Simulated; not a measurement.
# NH₃Cl (doublet): the correlation ladder at distance N1–H4 along a hydrogen transfer = 1.474 Å, cc-pVDZ

Aim: climb from Hartree-Fock through coupled cluster and multireference methods for NH₃Cl (doublet) at one geometry and basis, and see what each rung misses.

The runs use an electronic-structure code, Gaussian basis; cc-pVDZ, core rule «outside noble gas», up to 6 orbitals frozen.

Plan: UHF; CCSD(T) on ROHF; CCSD(T) on UHF; BCCD(T) on ROHF; CISD; CCSDT(Q) on ROHF; CCSDT(Q) on UHF; CASSCF and MRCISD+Q, 3 electrons in 3 orbitals; CASSCF and NEVPT2, 3 electrons in 3 orbitals; CASSCF and NEVPT2, 15 electrons in 11 orbitals.

12 further runs of the same task are left out: 1 for a known fault of the program, 1 for a mislabelled method, 6 that didn't finish, 4 set aside as unsound or not needed.

**1. What is computed**

The geometry derives from fragments relaxed apart (PBE0/def2-TZVP) and kept rigid, so it is no stationary point. A hydrogen atom is moved between rigid fragments.

5 atoms, charge 0, spin multiplicity 2.

Atoms are counted from 1 here; the program's logs count them from 0.

Bond lengths: N1–H2 1.012 Å, N1–H3 1.012 Å, H4–Cl5 1.535 Å. Angles: H2–N1–H3 107.1°.

In the tables R marks a restricted open-shell determinant and U an unrestricted one; 'pair' is the active space of 3 electrons in 3 orbitals; 'valence' is the active space of 15 electrons in 11 orbitals; energies count from the table's Hartree-Fock row.

**2. UHF**

Input file in.yaml:

```yaml
crystal:
  periodic: [false, false, false]
  atoms:
    - {symbol: N, position_ang: [-2.049491, -0.010862, -0.016905]}
    - {symbol: H, position_ang: [-2.346771, 0.956972, -0.016905]}
    - {symbol: H, position_ang: [-2.346770, -0.413161, 0.863355]}
    - {symbol: H, position_ang: [-0.575491, -0.010861, -0.016905]}
    - {symbol: Cl, position_ang: [0.959509, -0.010861, -0.016905]}
basis:
  gaussian: {orbitals: cc-pVDZ}
magnetization: {spin_polarized: true, initial_magnetization: 1}
hamiltonian: {xc: hf}
output: {orbitals: {seedname: orbitals}}
```

The run is started by

```
> dft run in.yaml --threads 1 --pin off --events-out ev --progress --plain --max-ram 2393MiB
```

Log:

```text
Functional definition: HF
  name "HF"
  cite "Fock, Z. Phys. 61, 126 (1930) doi:10.1007/BF01340294"
  parent pbe
  exchange = exact_x
  correlation = 0
463 factors; integrals over basis functions are off by at most 1.4e-3 eV
mean field evaluation 1: about -14029.9934 eV, gradient 1.2e1 eV
mean field evaluation 2: about -14030.0198 eV, gradient 1.2e1 eV
mean field evaluation 4: about -14031.1809 eV, gradient 1.7e0 eV
mean field evaluation 8: about -14031.2342 eV, gradient 4.3e-2 eV
mean field evaluation 16: about -14029.9375 eV, gradient 7.7e0 eV
mean field evaluation 32: about -14030.1486 eV, gradient 6.8e0 eV
mean field evaluation 64: about -14028.3564 eV, gradient 1.5e0 eV
mean field -14031.23422404 eV, -515.6383470213 hartree, gradient 1.3e-5 eV, S^2 0.764285; 0 other end points of the search recorded, 0 dependent functions left out
reference -14031.23422404 eV, -515.6383470213 hartree; 14, 13 occupied and 33, 34 virtual orbitals, 463 factors
Total energy: -14031.23422404 eV, -515.6383470213 hartree
```

Run time: 0.51 s. Hardware: 1 thread of Intel Xeon 6975P-C, shared host.

From the report: ⟨S²⟩ of the determinant 0.764 (pure doublet: 0.75).

**3. CCSD(T) on ROHF**

in.yaml, as its differences from that of step 2:

```diff
@@ -10,4 +10,4 @@
   gaussian: {orbitals: cc-pVDZ}
-magnetization: {spin_polarized: true, initial_magnetization: 1}
-hamiltonian: {xc: hf}
-output: {orbitals: {seedname: orbitals}}
+magnetization: {spin_polarized: false, initial_magnetization: 1}
+correlation: {method: ccsd_t, electrons: outside_noble_gas}
+output: {forces: true}
```

The command is unchanged.

Log, shortened:

```text
Functional definition: HF
  name "HF"
  cite "Fock, Z. Phys. 61, 126 (1930) doi:10.1007/BF01340294"
  parent pbe
[...]
463 factors; integrals over basis functions are off by at most 1.4e-3 eV
[...]
mean field -14031.10410303 eV, -515.6335651624 hartree, gradient 2.1e-6 eV, S^2 0.750000; 6 other end points of the search recorded, 0 dependent functions left out
[...]
determinant -14031.10410303 eV, -515.6335651624 hartree, with singles and doubles -14040.32553869 eV, -515.9724466725 hartree
determinant -14029.07293710 eV, -515.5589211911 hartree, with singles and doubles -14038.50097826 eV, -515.9053953135 hartree
determinant -14028.32933526 eV, -515.5315943277 hartree, with singles and doubles -14037.89254350 eV, -515.8830357481 hartree
6 core orbitals not correlated: weight in the atoms' cores, before any rotation towards them, 1.000 or more for the frozen orbitals, at most 0.000 for the correlated occupied ones
reference -14031.10410303 eV, -515.6335651624 hartree; 8, 7 occupied and 33, 34 virtual orbitals, 463 factors
second order -8.23563515 eV of doubles, -0.07688965 eV of singles
cycle   1  -9.22273637 eV  change   -1.3e-3 eV  update   4.6e-3
[...]
cycle  14  -9.23110911 eV  change   -4.4e-7 eV  update   6.9e-7
perturbative correction -0.19035729 eV, -0.0069955013 hartree
[...]
Total energy: -14040.52556943 eV, -515.9797976664 hartree
Atom 0 at    -2.049491    -0.010862    -0.016905 Å, force     1.496961    -0.429383    -0.668339 eV/Å
Atom 1 at    -2.346771     0.956972    -0.016905 Å, force    -0.530140     0.922327     0.098301 eV/Å
Atom 2 at    -2.346770    -0.413161     0.863355 Å, force    -0.530139    -0.293977     0.879732 eV/Å
Atom 3 at    -0.575491    -0.010861    -0.016905 Å, force     1.815316    -0.316401    -0.492482 eV/Å
Atom 4 at     0.959509    -0.010861    -0.016905 Å, force    -2.251999     0.117434     0.182788 eV/Å
Dipole moment:    -0.920596     0.164164     0.255523 e Å
```

Run time: 7 s. Hardware: 1 thread of Intel Xeon 6975P-C, shared host.

From the report: correlation -9.4215 eV; T1 0.029; largest double amplitude 0.05.

**4. CCSD(T) on UHF**

in.yaml, as its differences from that of step 3:

```diff
@@ -10,3 +10,3 @@
   gaussian: {orbitals: cc-pVDZ}
-magnetization: {spin_polarized: false, initial_magnetization: 1}
+magnetization: {spin_polarized: true, initial_magnetization: 1}
 correlation: {method: ccsd_t, electrons: outside_noble_gas}
```

The command is unchanged.

Log, shortened:

```text
Functional definition: HF
  name "HF"
  cite "Fock, Z. Phys. 61, 126 (1930) doi:10.1007/BF01340294"
  parent pbe
[...]
463 factors; integrals over basis functions are off by at most 1.4e-3 eV
[...]
mean field -14031.23422404 eV, -515.6383470213 hartree, gradient 5.9e-6 eV, S^2 0.764285; 10 other end points of the search recorded, 0 dependent functions left out
determinant -14031.23422404 eV, -515.6383470213 hartree, with singles and doubles -14040.33379127 eV, -515.9727499491 hartree
determinant -14029.23548307 eV, -515.5648946455 hartree, with singles and doubles -14038.50714771 eV, -515.9056220365 hartree
determinant -14028.47020207 eV, -515.5367710873 hartree, with singles and doubles -14037.93945588 eV, -515.8847597464 hartree
determinant -14028.44729913 eV, -515.5359294200 hartree, with singles and doubles -14037.89529651 eV, -515.8831369196 hartree
[...]
reference -14031.23422404 eV, -515.6383470213 hartree; 8, 7 occupied and 33, 34 virtual orbitals, 463 factors
second order -8.18928973 eV of doubles, -0.00000000 eV of singles
cycle   1  -9.10052184 eV  change   -9.5e-4 eV  update   3.5e-3
[...]
cycle  14  -9.10536107 eV  change   -8.2e-7 eV  update   5.4e-7
perturbative correction -0.18746316 eV, -0.0068891440 hartree
[...]
Total energy: -14040.52704827 eV, -515.9798520127 hartree
Atom 0 at    -2.049491    -0.010862    -0.016905 Å, force     1.497315    -0.432074    -0.672528 eV/Å
Atom 1 at    -2.346771     0.956972    -0.016905 Å, force    -0.526615     0.922286     0.099359 eV/Å
Atom 2 at    -2.346770    -0.413161     0.863355 Å, force    -0.526614    -0.292998     0.880134 eV/Å
Atom 3 at    -0.575491    -0.010861    -0.016905 Å, force     1.799232    -0.314444    -0.489437 eV/Å
Atom 4 at     0.959509    -0.010861    -0.016905 Å, force    -2.243317     0.117230     0.182471 eV/Å
Dipole moment:    -0.918682     0.164175     0.255540 e Å
```

It took 6 s on 1 thread of Intel Xeon 6975P-C, shared host.

From the report: ⟨S²⟩ of the determinant 0.764 (pure doublet: 0.75); correlation -9.2928 eV; T1 0.020; largest double amplitude 0.05.

**5. BCCD(T) on ROHF**

in.yaml, as its differences from that of step 4:

```diff
@@ -10,4 +10,3 @@
   gaussian: {orbitals: cc-pVDZ}
-magnetization: {spin_polarized: true, initial_magnetization: 1}
-correlation: {method: ccsd_t, electrons: outside_noble_gas}
-output: {forces: true}
+magnetization: {spin_polarized: false, initial_magnetization: 1}
+correlation: {method: bccd_t, electrons: outside_noble_gas}
```

Launched as before.

Log, shortened:

```text
Functional definition: HF
  name "HF"
  cite "Fock, Z. Phys. 61, 126 (1930) doi:10.1007/BF01340294"
  parent pbe
[...]
463 factors; integrals over basis functions are off by at most 1.4e-3 eV
[...]
mean field -14031.10410303 eV, -515.6335651624 hartree, gradient 2.1e-6 eV, S^2 0.750000; 6 other end points of the search recorded, 0 dependent functions left out
[...]
determinant -14031.10410303 eV, -515.6335651624 hartree, with singles and doubles -14040.32553869 eV, -515.9724466725 hartree
determinant -14029.07293710 eV, -515.5589211911 hartree, with singles and doubles -14038.50097826 eV, -515.9053953135 hartree
determinant -14028.32933526 eV, -515.5315943277 hartree, with singles and doubles -14037.89254350 eV, -515.8830357481 hartree
6 core orbitals not correlated: weight in the atoms' cores, before any rotation towards them, 1.000 or more for the frozen orbitals, at most 0.000 for the correlated occupied ones
reference -14031.10410303 eV, -515.6335651624 hartree; 8, 7 occupied and 33, 34 virtual orbitals, 463 factors
second order -8.23563515 eV of doubles, -0.07688965 eV of singles
cycle   1  -9.22316110 eV  change   -1.7e-3 eV  update   9.4e-3
[...]
cycle  12  -9.22628443 eV  change   -1.4e-6 eV  update   1.9e-5
perturbative correction -0.19805988 eV, -0.0072785664 hartree
Total energy: -14040.52844734 eV, -515.9799034277 hartree
```

Wall time 3.3 s (1 thread of Intel Xeon 6975P-C, shared host).

From the report: correlation -9.4243 eV; largest double amplitude 0.05.

**6. CISD**

in.yaml, as its differences from that of step 5:

```diff
@@ -11,2 +11,2 @@
 magnetization: {spin_polarized: false, initial_magnetization: 1}
-correlation: {method: bccd_t, electrons: outside_noble_gas}
+correlation: {active_space: {ras: {orbitals: [7, 1, 33], electrons: 15, max_holes: 2, max_particles: 2}, fixed_orbitals: true}}
```

Same command.

Log:

```text
Functional definition: HF
  name "HF"
  cite "Fock, Z. Phys. 61, 126 (1930) doi:10.1007/BF01340294"
  parent pbe
  exchange = exact_x
  correlation = 0
463 factors; integrals over basis functions are off by at most 1.4e-3 eV
mean field evaluation 1: about -14029.9805 eV, gradient 1.6e1 eV
mean field evaluation 2: about -14030.0061 eV, gradient 1.6e1 eV
mean field evaluation 4: about -14031.0751 eV, gradient 2.0e0 eV
mean field evaluation 8: about -14031.1006 eV, gradient 3.1e-1 eV
mean field evaluation 16: about -14031.1041 eV, gradient 2.1e-6 eV
mean field evaluation 32: about -14031.1035 eV, gradient 3.4e-1 eV
mean field evaluation 64: about -14030.0113 eV, gradient 1.1e1 eV
mean field -14031.10410303 eV, -515.6335651624 hartree, gradient 2.1e-6 eV, S^2 0.750000; 5 other end points of the search recorded, 0 dependent functions left out
reference -14031.10410303 eV, -515.6335651624 hartree; 14, 13 occupied and 33, 34 virtual orbitals, 463 factors
state -14039.51721574 eV, -515.9427413518 hartree
Total energy: -14039.51721574 eV, -515.9427413518 hartree
```

Wall time 4.4 s (1 thread of Intel Xeon 6975P-C, shared host).

From the report: 70,107 determinants.

**7. CCSDT(Q) on ROHF**

in.yaml, as its differences from that of step 6:

```diff
@@ -11,2 +11,2 @@
 magnetization: {spin_polarized: false, initial_magnetization: 1}
-correlation: {active_space: {ras: {orbitals: [7, 1, 33], electrons: 15, max_holes: 2, max_particles: 2}, fixed_orbitals: true}}
+correlation: {method: ccsdt_q, electrons: outside_noble_gas}
```

The command is unchanged.

Log, shortened:

```text
Functional definition: HF
  name "HF"
  cite "Fock, Z. Phys. 61, 126 (1930) doi:10.1007/BF01340294"
  parent pbe
[...]
884 factors; integrals over basis functions are off by at most 1.5e-7 eV
[...]
mean field -14031.10413769 eV, -515.6335664362 hartree, gradient 1.8e-6 eV, S^2 0.750000; 6 other end points of the search recorded, 0 dependent functions left out
[...]
determinant -14031.10413769 eV, -515.6335664362 hartree, with singles and doubles -14040.32559192 eV, -515.9724486285 hartree
determinant -14029.07297302 eV, -515.5589225113 hartree, with singles and doubles -14038.50102824 eV, -515.9053971500 hartree
determinant -14028.32937469 eV, -515.5315957769 hartree, with singles and doubles -14037.89258760 eV, -515.8830373691 hartree
6 core orbitals not correlated: weight in the atoms' cores, before any rotation towards them, 1.000 or more for the frozen orbitals, at most 0.000 for the correlated occupied ones
reference -14031.10413769 eV, -515.6335664362 hartree; 8, 7 occupied and 33, 34 virtual orbitals, 884 factors
second order -8.23567471 eV of doubles, -0.07688962 eV of singles
cycle   1  -8.95014198 eV  change   -6.4e-1 eV  update   6.9e-2
[...]
cycle  23  -9.44493701 eV  change   -7.3e-8 eV  update   1.7e-6
perturbative correction -0.01771004 eV, -0.0006508321 hartree
Total energy: -14040.56678474 eV, -515.9813123014 hartree
```

It took 45 s on 1 thread of Intel Xeon 6975P-C, shared host; peak memory 0.94 GiB.

From the report: correlation -9.4626 eV; T1 0.033; largest double amplitude 0.07.

(Part 1 of 2 ends here.)
